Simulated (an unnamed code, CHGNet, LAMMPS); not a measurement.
## Cohesive energy of bcc V: levels of theory against measurement

Reference value: 5.34 eV/atom (measured, finite-temperature (and zero-point) corrections as in the cited sets; as tabulated in Jana et al. (2018), arXiv:1807.00350).

```csv
level (code),value (eV/atom),cell (Å³/atom),error (eV/atom)
Lennard-Jones uff-vdw (LAMMPS),0.01,20.67,-5.33
CHGNet 0.3.0,4.89,13.45,-0.45
LDA (unnamed code),6.69,12.53,+1.35
PBE (unnamed code),5.39,13.46,+0.05
PBE-D3(BJ) (unnamed code),6.09,12.85,+0.75
r²SCAN (unnamed code),4.67,13.27,-0.67
r²SCAN-D4 (unnamed code),4.78,13.18,-0.56
r²SCAN+rVV10 (unnamed code),4.93,13.17,-0.41
HSE06-D3(BJ) (unnamed code),4.52,12.28,-0.82
PBE0 (unnamed code),3.52,12.99,-1.82
r²SCAN0 (unnamed code),2.97,12.93,-2.37
r²SCANh (unnamed code),3.98,13.08,-1.36
```

Leaving aside Lennard-Jones uff-vdw (doubt noted below), CHGNet 0.3.0 (doubt noted below), PBE (doubt noted below), PBE-D3(BJ) (doubt noted below), HSE06-D3(BJ) (doubt noted below), PBE0 (doubt noted below), r²SCAN0 (doubt noted below), r²SCANh (doubt noted below): Of the ranked levels r²SCAN+rVV10 (-0.41 eV/atom) comes nearest. Farthest off among them: LDA (+1.35 eV/atom). Every ranked level misses the reference by more than 0.3 eV/atom.

Free atoms are spin-polarised, in the lowest state found; at levels without +SOC their spin–orbit coupling is left out.  Lennard-Jones uff-vdw: this is a force field's van der Waals term alone, without bonds or charges. Lennard-Jones uff-vdw: pair potentials favour close packing, so symmetry can be all that holds this lattice. CHGNet 0.3.0: free atoms can lie outside what these potentials were trained on. PBE, PBE-D3(BJ), HSE06-D3(BJ), PBE0, r²SCAN0, r²SCANh: the free atom's electronic state is in doubt. Each level is taken at its own relaxed cell. Cutoffs and k meshes differ between the levels. The unnamed code's density-functional and Hartree–Fock values are scalar-relativistic unless marked +SOC, with PAW data made under PBE.

Machine-learned potentials (CHGNet 0.3.0) are trained on DFT data: a solid inside that data is no test of them.

Differences are worked out from the printed values.

The unnamed code is a program for electronic structure.
